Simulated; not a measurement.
With r²SCAN in a plane-wave PAW code, CdTe in the zinc blende structure (F-43m) relaxes to a = 6.559 Å. Cd has 4 nearest neighbours from 2.84 Å (tetrahedral); Te has 4 nearest neighbours from 2.84 Å (tetrahedral). Against the elements it lies at -0.57 eV/atom, with no fitted shifts.

It is gapped at this level: 1.16 eV (direct). The valence maximum lies at Γ and the conduction minimum at Γ. The screened hybrid HSE06 puts the gap at 1.51 eV. Gap from r²SCAN with spin–orbit coupling: 0.90 eV. Electrons at the band edge weigh 0.090 mₑ (isotropic).

The bulk modulus is 40.3 GPa. The relaxed-ion elastic constants in GPa are C11 = 51.5, C12 = 34.7, C44 = 19.9. The elastic constants imply a Debye temperature near 161 K. Without the LO–TO term the highest mode at Γ lies at 136 cm⁻¹. Bader charges are Cd +0.62, Te -0.62 e.

Measured, for comparison: gap (eV) 1.63 [direct; static lattice; as given in Anna Miglio, Véronique Brousseau-Couture, Emile Godbout et al., npj Computational Materials (2020), arXiv:2011.12765] against 1.16 (0.90 with spin–orbit coupling); HSE06 1.51; a (Å) 6.480 [room temperature; as given in M J Lucero, T M Henderson, G E Scuseria, Journal of Physics Condensed Matter (2012), arXiv:1111.4515] against 6.559; B₀ (GPa) 43.7 [room temperature; as given in arXiv:2303.01780] against 40.3. The calculation is for a static lattice.

The cell was relaxed with r²SCAN under the symmetry of its start. The references are the lowest solids computed at this level, not always the standard phases. Scalar-relativistic: spin–orbit coupling is off unless named, which matters more the heavier the elements.

Potentials: the earlier of the program's two PAW sets. The files were generated under PBE; for other functionals the program regenerates the frozen cores, and for LDA and PBEsol the local potential too.
